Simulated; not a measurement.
**CN+: the potential curve near its minimum**

The task, for CN+: the potential curve near its minimum. Charge +1.

Method: the levels named in each step.

**What was measured.**

The ground-state rotational constants B₀ are 56556.90031 ± 0.00057 MHz for ¹²C¹⁴N⁺ and 54826.28843 ± 0.00049 MHz for ¹²C¹⁵N⁺, both quoted from earlier rotational work on trapped ions [1]. The same work gives a ¹⁴N quadrupole coupling eQq of +4.9660 ± 0.0032 MHz [1].

Infrared action spectroscopy in an ion trap near 4 K puts the v = 1–0 band origin at 2000.7587 ± 0.0001 cm⁻¹ for ¹²C¹⁴N⁺ and 1970.321 ± 0.001 cm⁻¹ for ¹²C¹⁵N⁺, the latter from lines R(1) to R(3) only [1]. With the ground-state constants held fixed, the fits give B₁ = 55982.7 ± 1.2 and 54272.5 ± 2.7 MHz, respectively [1].

An isotope-invariant fit to new and literature data yields Y₁₀ = 2033.095 ± 0.032 cm⁻¹ [1]. This is close to the harmonic frequency of ¹²C¹⁴N⁺ and is the value to set beside a harmonic calculation; anharmonicity lowers the observed fundamental by about 32 cm⁻¹. Likewise, zero-point motion makes B₀ about 0.5% smaller than the equilibrium constant.

The equilibrium bond length derived from that fit is 1.1730494 ± 0.0000008 Å [1]. The length itself is sound, but its error looks optimistic: the rotational parameter behind it moved between the earlier fit and this one [1] by far more than its stated uncertainties, equivalent to roughly 0.00004 Å.

Sources

[1] "High-resolution infrared action spectroscopy of the fundamental vibrational band of CN+" (2021, arXiv:2103.00962)

The values used for the comparison:

“High-resolution infrared action spectroscopy of the fundamental vibrational band of CN+”, 2021, arxiv:2103.00962 quotes, for the gas of CN+: rotational constant 56556.9 ± 0.00057 MHz.

From “(Noble Gas) n ‐NC+ Molecular Ions in Noble Gas Matrices: Matrix Infrared Spectra and Electronic Structure Calculations”, 2021, pmc:9299772, for the gas of CN+: vibrational band 2000.76 cm⁻¹.

The results are compared with them further down.

**1. The starting structure**

Bond lengths: C1–N2 1.102 Å.

Structure file:

```xyz
2

C     0.0000    0.0000    0.0000
N     0.0000    0.0000    1.1020
```

**2. A rough first relaxation, PBE-D4/def2-SVP**

This run stands in another session on the same molecule. It ended at:

```xyz
2

C     0.0000    0.0000   -0.0435
N     0.0000    0.0000    1.1455
```

**3. Relaxation, PBE0-D4/def2-TZVPP**

This run stands in another session on the same molecule. It ended at:

```xyz
2

C     0.0000    0.0000   -0.0340
N     0.0000    0.0000    1.1360
```

**4. Bond length 1.0297 Å, PBE0-D4/def2-QZVPP**

input.yaml

```yaml
crystal:
  periodic: [false, false, false]
  atoms:
    - { symbol: C, position_ang: [0.0, 0.0, 0.0] }
    - { symbol: "N", position_ang: [0.0, 0.0, 1.0297] }
total_charge: 1
basis:
  gaussian: { orbitals: def2-QZVPP.json }
hamiltonian:
  xc: pbe0
  dispersion: d4
```

Command:

```
dft run input.yaml --threads 2 --pin off --max-ram 5120MiB --backend cpu --events-out ev --progress --plain --runs-dir out
```

Output, shortened:

```text
Warning: RAYON_NUM_THREADS=2 ignored (pool sized by the plan → 2); use --threads N
[...]
Functional definition: PBE0
[...]
338 factors; their error is unknown
[...]
mean field -2504.17987355 eV, -92.0269129590 hartree, gradient 7.8e-5 eV, S^2 0.000000; 0 other end points of the search recorded, 0 dependent functions left out
reference -2504.17989007 eV, -92.0269135660 hartree; 6, 6 occupied and 108, 108 virtual orbitals, 338 factors
Total energy: -2504.18657860 eV, -92.0271593650 hartree
```

It took 0.93 s on 2 threads of Intel Xeon at 2.70GHz, shared host; peak memory 0.12 GiB.

**5. Bond length 1.0765 Å, PBE0-D4/def2-QZVPP**

input.yaml: that of step 4 with these lines changed.

```diff
@@ -4,3 +4,3 @@
     - { symbol: C, position_ang: [0.0, 0.0, 0.0] }
-    - { symbol: "N", position_ang: [0.0, 0.0, 1.0297] }
+    - { symbol: "N", position_ang: [0.0, 0.0, 1.0765] }
 total_charge: 1
```

Command:

```
dft run input.yaml --threads 2 --pin off --max-ram 5120MiB --backend cpu --events-out ev --progress --plain --runs-dir out
```

Output, shortened:

```text
Warning: RAYON_NUM_THREADS=2 ignored (pool sized by the plan → 2); use --threads N
[...]
[... 1 set-up line as earlier in the session ...]
[...]
338 factors; their error is unknown
[...]
mean field -2505.04906057 eV, -92.0588549929 hartree, gradient 2.2e-5 eV, S^2 0.000000; 0 other end points of the search recorded, 0 dependent functions left out
reference -2505.04907743 eV, -92.0588556122 hartree; 6, 6 occupied and 108, 108 virtual orbitals, 338 factors
Total energy: -2505.05576216 eV, -92.0591012714 hartree
```

Wall time 0.61 s (2 threads of Intel Xeon at 2.70GHz, shared host); peak memory 0.12 GiB.

**6. Bond length 1.1174 Å, PBE0-D4/def2-QZVPP**

input.yaml: that of step 5 with these lines changed.

```diff
@@ -4,3 +4,3 @@
     - { symbol: C, position_ang: [0.0, 0.0, 0.0] }
-    - { symbol: "N", position_ang: [0.0, 0.0, 1.0765] }
+    - { symbol: "N", position_ang: [0.0, 0.0, 1.1174] }
 total_charge: 1
```

Command:

```
dft run input.yaml --threads 2 --pin off --max-ram 5120MiB --backend cpu --events-out ev --progress --plain --runs-dir out
```

Output, shortened:

```text
Warning: RAYON_NUM_THREADS=2 ignored (pool sized by the plan → 2); use --threads N
[...]
[... 1 set-up line as earlier in the session ...]
[...]
338 factors; their error is unknown
[...]
mean field -2505.45445819 eV, -92.0737530806 hartree, gradient 2.1e-5 eV, S^2 0.000000; 0 other end points of the search recorded, 0 dependent functions left out
reference -2505.45447536 eV, -92.0737537114 hartree; 6, 6 occupied and 108, 108 virtual orbitals, 338 factors
Total energy: -2505.46115682 eV, -92.0739992506 hartree
```

It took 0.63 s on 2 threads of Intel Xeon at 2.70GHz, shared host; peak memory 0.12 GiB.

**7. Bond length 1.1467 Å, PBE0-D4/def2-QZVPP**

input.yaml: that of step 6 with these lines changed.

```diff
@@ -4,3 +4,3 @@
     - { symbol: C, position_ang: [0.0, 0.0, 0.0] }
-    - { symbol: "N", position_ang: [0.0, 0.0, 1.1174] }
+    - { symbol: "N", position_ang: [0.0, 0.0, 1.1467] }
 total_charge: 1
```

Command:

```
dft run input.yaml --threads 2 --pin off --max-ram 5120MiB --backend cpu --events-out ev --progress --plain --runs-dir out
```

Output, shortened:

```text
Warning: RAYON_NUM_THREADS=2 ignored (pool sized by the plan → 2); use --threads N
[...]
[... 1 set-up line as earlier in the session ...]
[...]
338 factors; their error is unknown
[...]
mean field -2505.58632250 eV, -92.0785990045 hartree, gradient 7.0e-5 eV, S^2 0.000000; 1 other end points of the search recorded, 0 dependent functions left out
reference -2505.58633989 eV, -92.0785996436 hartree; 6, 6 occupied and 108, 108 virtual orbitals, 338 factors
Total energy: -2505.59301903 eV, -92.0788450975 hartree
```

It took 0.64 s on 2 threads of Intel Xeon at 2.70GHz, shared host; peak memory 0.12 GiB.

**8. Bond length 1.1701 Å, PBE0-D4/def2-QZVPP**

input.yaml: that of step 7 with these lines changed.

```diff
@@ -4,3 +4,3 @@
     - { symbol: C, position_ang: [0.0, 0.0, 0.0] }
-    - { symbol: "N", position_ang: [0.0, 0.0, 1.1467] }
+    - { symbol: "N", position_ang: [0.0, 0.0, 1.1701] }
 total_charge: 1
```

Command:

```
dft run input.yaml --threads 2 --pin off --max-ram 5120MiB --backend cpu --events-out ev --progress --plain --runs-dir out
```

Output, shortened:

```text
Warning: RAYON_NUM_THREADS=2 ignored (pool sized by the plan → 2); use --threads N
[...]
[... 1 set-up line as earlier in the session ...]
[...]
338 factors; their error is unknown
[...]
mean field -2505.61427339 eV, -92.0796261807 hartree, gradient 6.0e-5 eV, S^2 0.000000; 1 other end points of the search recorded, 0 dependent functions left out
reference -2505.61429096 eV, -92.0796268262 hartree; 6, 6 occupied and 108, 108 virtual orbitals, 338 factors
Total energy: -2505.62096824 eV, -92.0798722120 hartree
```

It took 0.9 s on 2 threads of Intel Xeon at 2.70GHz, shared host; peak memory 0.12 GiB.

**9. Bond length 1.1993 Å, PBE0-D4/def2-QZVPP**

input.yaml: that of step 8 with these lines changed.

```diff
@@ -4,3 +4,3 @@
     - { symbol: C, position_ang: [0.0, 0.0, 0.0] }
-    - { symbol: "N", position_ang: [0.0, 0.0, 1.1701] }
+    - { symbol: "N", position_ang: [0.0, 0.0, 1.1993] }
 total_charge: 1
```

Command:

```
dft run input.yaml --threads 2 --pin off --max-ram 5120MiB --backend cpu --events-out ev --progress --plain --runs-dir out
```

Output, shortened:

```text
Warning: RAYON_NUM_THREADS=2 ignored (pool sized by the plan → 2); use --threads N
[...]
[... 1 set-up line as earlier in the session ...]
[...]
338 factors; their error is unknown
[...]
mean field -2505.56917594 eV, -92.0779688799 hartree, gradient 1.4e-5 eV, S^2 0.000000; 1 other end points of the search recorded, 0 dependent functions left out
reference -2505.56919371 eV, -92.0779695332 hartree; 6, 6 occupied and 108, 108 virtual orbitals, 338 factors
Total energy: -2505.57586868 eV, -92.0782148338 hartree
```

It took 0.73 s on 2 threads of Intel Xeon at 2.70GHz, shared host; peak memory 0.12 GiB.

**10. Bond length 1.2344 Å, PBE0-D4/def2-QZVPP**

input.yaml: that of step 9 with these lines changed.

```diff
@@ -4,3 +4,3 @@
     - { symbol: C, position_ang: [0.0, 0.0, 0.0] }
-    - { symbol: "N", position_ang: [0.0, 0.0, 1.1993] }
+    - { symbol: "N", position_ang: [0.0, 0.0, 1.2344] }
 total_charge: 1
```

Command:

```
dft run input.yaml --threads 2 --pin off --max-ram 5120MiB --backend cpu --events-out ev --progress --plain --runs-dir out
```

Output, shortened:

```text
Warning: RAYON_NUM_THREADS=2 ignored (pool sized by the plan → 2); use --threads N
[...]
[... 1 set-up line as earlier in the session ...]
[...]
338 factors; their error is unknown
[...]
mean field -2505.41951052 eV, -92.0724687774 hartree, gradient 1.4e-5 eV, S^2 0.000000; 1 other end points of the search recorded, 0 dependent functions left out
reference -2505.41952854 eV, -92.0724694395 hartree; 6, 6 occupied and 108, 108 virtual orbitals, 338 factors
Total energy: -2505.42620070 eV, -92.0727146368 hartree
```

Wall time 1.3 s (2 threads of Intel Xeon at 2.70GHz, shared host); peak memory 0.14 GiB.

**11. Bond length 1.2754 Å, PBE0-D4/def2-QZVPP**

input.yaml: that of step 10 with these lines changed.

```diff
@@ -4,3 +4,3 @@
     - { symbol: C, position_ang: [0.0, 0.0, 0.0] }
-    - { symbol: "N", position_ang: [0.0, 0.0, 1.2344] }
+    - { symbol: "N", position_ang: [0.0, 0.0, 1.2754] }
 total_charge: 1
```

Command:

```
dft run input.yaml --threads 2 --pin off --max-ram 5120MiB --backend cpu --events-out ev --progress --plain --runs-dir out
```

Output, shortened:

```text
Warning: RAYON_NUM_THREADS=2 ignored (pool sized by the plan → 2); use --threads N
[...]
[... 1 set-up line as earlier in the session ...]
[...]
338 factors; their error is unknown
[...]
mean field -2505.14359240 eV, -92.0623289735 hartree, gradient 4.1e-7 eV, S^2 0.000000; 1 other end points of the search recorded, 0 dependent functions left out
reference -2505.14361069 eV, -92.0623296453 hartree; 6, 6 occupied and 108, 108 virtual orbitals, 338 factors
Total energy: -2505.15027951 eV, -92.0625747201 hartree
```

It took 1.2 s on 2 threads of Intel Xeon at 2.70GHz, shared host; peak memory 0.14 GiB.

**12. Bond length 1.3339 Å, PBE0-D4/def2-QZVPP**

input.yaml: that of step 11 with these lines changed.

```diff
@@ -4,3 +4,3 @@
     - { symbol: C, position_ang: [0.0, 0.0, 0.0] }
-    - { symbol: "N", position_ang: [0.0, 0.0, 1.2754] }
+    - { symbol: "N", position_ang: [0.0, 0.0, 1.3339] }
 total_charge: 1
```

Command:

```
dft run input.yaml --threads 2 --pin off --max-ram 5120MiB --backend cpu --events-out ev --progress --plain --runs-dir out
```

Output, shortened:

```text
Warning: RAYON_NUM_THREADS=2 ignored (pool sized by the plan → 2); use --threads N
[...]
[... 1 set-up line as earlier in the session ...]
[...]
338 factors; their error is unknown
[...]
mean field -2504.69657258 eV, -92.0459012980 hartree, gradient 1.3e-5 eV, S^2 0.000000; 5 other end points of the search recorded, 0 dependent functions left out
reference -2504.69659081 eV, -92.0459019679 hartree; 6, 6 occupied and 108, 108 virtual orbitals, 338 factors
Total energy: -2504.70325473 eV, -92.0461468625 hartree
```

Wall time 1.5 s (2 threads of Intel Xeon at 2.70GHz, shared host); peak memory 0.12 GiB.

**13. Bond length 1.0297 Å, PBE-D4/def2-QZVPP**

input.yaml

```yaml
crystal:
  periodic: [false, false, false]
  atoms:
    - { symbol: C, position_ang: [0.0, 0.0, 0.0] }
    - { symbol: "N", position_ang: [0.0, 0.0, 1.0297] }
total_charge: 1
basis:
  gaussian: { orbitals: def2-QZVPP.json }
hamiltonian:
  xc: pbe
  dispersion: d4
```

Command:

```
dft run input.yaml --threads 2 --pin off --max-ram 5120MiB --backend cpu --events-out ev --progress --plain --runs-dir out
```

Output, shortened:

```text
Warning: RAYON_NUM_THREADS=2 ignored (pool sized by the plan → 2); use --threads N
[...]
Functional definition: PBE
[...]
338 factors; their error is unknown
[...]
mean field -2504.75811335 eV, -92.0481628796 hartree, gradient 1.9e-5 eV, S^2 0.000000; 0 other end points of the search recorded, 0 dependent functions left out
reference -2504.75813622 eV, -92.0481637199 hartree; 6, 6 occupied and 108, 108 virtual orbitals, 338 factors
Total energy: -2504.76638375 eV, -92.0484668112 hartree
```

It took 0.55 s on 2 threads of Intel Xeon at 2.70GHz, shared host; peak memory 0.098 GiB.

**14. Bond length 1.0765 Å, PBE-D4/def2-QZVPP**

input.yaml: that of step 13 with these lines changed.

```diff
@@ -4,3 +4,3 @@
     - { symbol: C, position_ang: [0.0, 0.0, 0.0] }
-    - { symbol: "N", position_ang: [0.0, 0.0, 1.0297] }
+    - { symbol: "N", position_ang: [0.0, 0.0, 1.0765] }
 total_charge: 1
```

Command:

```
dft run input.yaml --threads 2 --pin off --max-ram 5120MiB --backend cpu --events-out ev --progress --plain --runs-dir out
```

Output, shortened:

```text
Warning: RAYON_NUM_THREADS=2 ignored (pool sized by the plan → 2); use --threads N
[...]
[... 1 set-up line as earlier in the session ...]
[...]
338 factors; their error is unknown
[...]
mean field -2505.68847461 eV, -92.0823530252 hartree, gradient 5.9e-5 eV, S^2 0.000000; 0 other end points of the search recorded, 0 dependent functions left out
reference -2505.68849779 eV, -92.0823538773 hartree; 6, 6 occupied and 108, 108 virtual orbitals, 338 factors
Total energy: -2505.69674038 eV, -92.0826567866 hartree
```

Run time: 0.62 s. Hardware: 2 threads of Intel Xeon at 2.70GHz, shared host; peak memory 0.1 GiB.

**15. Bond length 1.1174 Å, PBE-D4/def2-QZVPP**

input.yaml: that of step 14 with these lines changed.

```diff
@@ -4,3 +4,3 @@
     - { symbol: C, position_ang: [0.0, 0.0, 0.0] }
-    - { symbol: "N", position_ang: [0.0, 0.0, 1.0765] }
+    - { symbol: "N", position_ang: [0.0, 0.0, 1.1174] }
 total_charge: 1
```

Command:

```
dft run input.yaml --threads 2 --pin off --max-ram 5120MiB --backend cpu --events-out ev --progress --plain --runs-dir out
```

Output, shortened:

```text
Warning: RAYON_NUM_THREADS=2 ignored (pool sized by the plan → 2); use --threads N
[...]
[... 1 set-up line as earlier in the session ...]
[...]
338 factors; their error is unknown
[...]
mean field -2506.14556985 eV, -92.0991509656 hartree, gradient 5.9e-5 eV, S^2 0.000000; 0 other end points of the search recorded, 0 dependent functions left out
reference -2506.14559336 eV, -92.0991518294 hartree; 6, 6 occupied and 108, 108 virtual orbitals, 338 factors
Total energy: -2506.15383163 eV, -92.0994545802 hartree
```

Run time: 0.55 s. Hardware: 2 threads of Intel Xeon at 2.70GHz, shared host; peak memory 0.098 GiB.

**16. Bond length 1.1467 Å, PBE-D4/def2-QZVPP**

input.yaml: that of step 15 with these lines changed.

```diff
@@ -4,3 +4,3 @@
     - { symbol: C, position_ang: [0.0, 0.0, 0.0] }
-    - { symbol: "N", position_ang: [0.0, 0.0, 1.1174] }
+    - { symbol: "N", position_ang: [0.0, 0.0, 1.1467] }
 total_charge: 1
```

Command:

```
dft run input.yaml --threads 2 --pin off --max-ram 5120MiB --backend cpu --events-out ev --progress --plain --runs-dir out
```

Output, shortened:

```text
Warning: RAYON_NUM_THREADS=2 ignored (pool sized by the plan → 2); use --threads N
[...]
[... 1 set-up line as earlier in the session ...]
[...]
338 factors; their error is unknown
[...]
mean field -2506.31320714 eV, -92.1053115222 hartree, gradient 8.7e-5 eV, S^2 0.000000; 3 other end points of the search recorded, 0 dependent functions left out
reference -2506.31323088 eV, -92.1053123947 hartree; 6, 6 occupied and 108, 108 virtual orbitals, 338 factors
Total energy: -2506.32146605 eV, -92.1056150315 hartree
```

It took 1.2 s on 2 threads of Intel Xeon at 2.70GHz, shared host; peak memory 0.12 GiB.

**17. Bond length 1.1701 Å, PBE-D4/def2-QZVPP**

input.yaml: that of step 16 with these lines changed.

```diff
@@ -4,3 +4,3 @@
     - { symbol: C, position_ang: [0.0, 0.0, 0.0] }
-    - { symbol: "N", position_ang: [0.0, 0.0, 1.1467] }
+    - { symbol: "N", position_ang: [0.0, 0.0, 1.1701] }
 total_charge: 1
```

Command:

```
dft run input.yaml --threads 2 --pin off --max-ram 5120MiB --backend cpu --events-out ev --progress --plain --runs-dir out
```

Output, shortened:

```text
Warning: RAYON_NUM_THREADS=2 ignored (pool sized by the plan → 2); use --threads N
[...]
[... 1 set-up line as earlier in the session ...]
[...]
338 factors; their error is unknown
[...]
mean field -2506.36885258 eV, -92.1073564543 hartree, gradient 6.1e-5 eV, S^2 0.000000; 3 other end points of the search recorded, 0 dependent functions left out
reference -2506.36887651 eV, -92.1073573338 hartree; 6, 6 occupied and 108, 108 virtual orbitals, 338 factors
Total energy: -2506.37710917 eV, -92.1076598787 hartree
```

Wall time 1.1 s (2 threads of Intel Xeon at 2.70GHz, shared host); peak memory 0.12 GiB.

**18. Bond length 1.1993 Å, PBE-D4/def2-QZVPP**

input.yaml: that of step 17 with these lines changed.

```diff
@@ -4,3 +4,3 @@
     - { symbol: C, position_ang: [0.0, 0.0, 0.0] }
-    - { symbol: "N", position_ang: [0.0, 0.0, 1.1701] }
+    - { symbol: "N", position_ang: [0.0, 0.0, 1.1993] }
 total_charge: 1
```

Command:

```
dft run input.yaml --threads 2 --pin off --max-ram 5120MiB --backend cpu --events-out ev --progress --plain --runs-dir out
```

Output, shortened:

```text
Warning: RAYON_NUM_THREADS=2 ignored (pool sized by the plan → 2); use --threads N
[...]
[... 1 set-up line as earlier in the session ...]
[...]
338 factors; their error is unknown
[...]
mean field -2506.35710717 eV, -92.1069248185 hartree, gradient 3.3e-5 eV, S^2 0.000000; 4 other end points of the search recorded, 0 dependent functions left out
reference -2506.35713133 eV, -92.1069257066 hartree; 6, 6 occupied and 108, 108 virtual orbitals, 338 factors
Total energy: -2506.36536084 eV, -92.1072281353 hartree
```

Wall time 1.5 s (2 threads of Intel Xeon at 2.70GHz, shared host); peak memory 0.12 GiB.

**19. Bond length 1.2344 Å, PBE-D4/def2-QZVPP**

input.yaml: that of step 18 with these lines changed.

```diff
@@ -4,3 +4,3 @@
     - { symbol: C, position_ang: [0.0, 0.0, 0.0] }
-    - { symbol: "N", position_ang: [0.0, 0.0, 1.1993] }
+    - { symbol: "N", position_ang: [0.0, 0.0, 1.2344] }
 total_charge: 1
```

Command:

```
dft run input.yaml --threads 2 --pin off --max-ram 5120MiB --backend cpu --events-out ev --progress --plain --runs-dir out
```

Output, shortened:

```text
Warning: RAYON_NUM_THREADS=2 ignored (pool sized by the plan → 2); use --threads N
[...]
[... 1 set-up line as earlier in the session ...]
[...]
338 factors; their error is unknown
[...]
mean field -2506.24558856 eV, -92.1028265852 hartree, gradient 1.7e-5 eV, S^2 0.000000; 5 other end points of the search recorded, 0 dependent functions left out
reference -2506.24561300 eV, -92.1028274834 hartree; 6, 6 occupied and 108, 108 virtual orbitals, 338 factors
Total energy: -2506.25383863 eV, -92.1031297696 hartree
```

Wall time 1.5 s (2 threads of Intel Xeon at 2.70GHz, shared host); peak memory 0.12 GiB.

**20. Bond length 1.2754 Å, PBE-D4/def2-QZVPP**

input.yaml: that of step 19 with these lines changed.

```diff
@@ -4,3 +4,3 @@
     - { symbol: C, position_ang: [0.0, 0.0, 0.0] }
-    - { symbol: "N", position_ang: [0.0, 0.0, 1.2344] }
+    - { symbol: "N", position_ang: [0.0, 0.0, 1.2754] }
 total_charge: 1
```

Command:

```
dft run input.yaml --threads 2 --pin off --max-ram 5120MiB --backend cpu --events-out ev --progress --plain --runs-dir out
```

Output, shortened:

```text
Warning: RAYON_NUM_THREADS=2 ignored (pool sized by the plan → 2); use --threads N
[...]
[... 1 set-up line as earlier in the session ...]
[...]
338 factors; their error is unknown
[...]
mean field -2506.01129056 eV, -92.0942162925 hartree, gradient 2.7e-5 eV, S^2 0.000000; 4 other end points of the search recorded, 0 dependent functions left out
reference -2506.01131531 eV, -92.0942172023 hartree; 6, 6 occupied and 108, 108 virtual orbitals, 338 factors
Total energy: -2506.01953626 eV, -92.0945193166 hartree
```

Wall time 1.2 s (2 threads of Intel Xeon at 2.70GHz, shared host); peak memory 0.12 GiB.

**21. Bond length 1.3339 Å, PBE-D4/def2-QZVPP**

input.yaml: that of step 20 with these lines changed.

```diff
@@ -4,3 +4,3 @@
     - { symbol: C, position_ang: [0.0, 0.0, 0.0] }
-    - { symbol: "N", position_ang: [0.0, 0.0, 1.2754] }
+    - { symbol: "N", position_ang: [0.0, 0.0, 1.3339] }
 total_charge: 1
```

Command:

```
dft run input.yaml --threads 2 --pin off --max-ram 5120MiB --backend cpu --events-out ev --progress --plain --runs-dir out
```

Output, shortened:

```text
Warning: RAYON_NUM_THREADS=2 ignored (pool sized by the plan → 2); use --threads N
[...]
[... 1 set-up line as earlier in the session ...]
[...]
338 factors; their error is unknown
[...]
mean field -2505.54147078 eV, -92.0769507340 hartree, gradient 1.2e-6 eV, S^2 0.000000; 4 other end points of the search recorded, 0 dependent functions left out
reference -2505.54149597 eV, -92.0769516600 hartree; 6, 6 occupied and 108, 108 virtual orbitals, 338 factors
Total energy: -2505.54970989 eV, -92.0772535159 hartree
```

It took 1.4 s on 2 threads of Intel Xeon at 2.70GHz, shared host; peak memory 0.12 GiB.

(Part 1 of 3 ends here.)
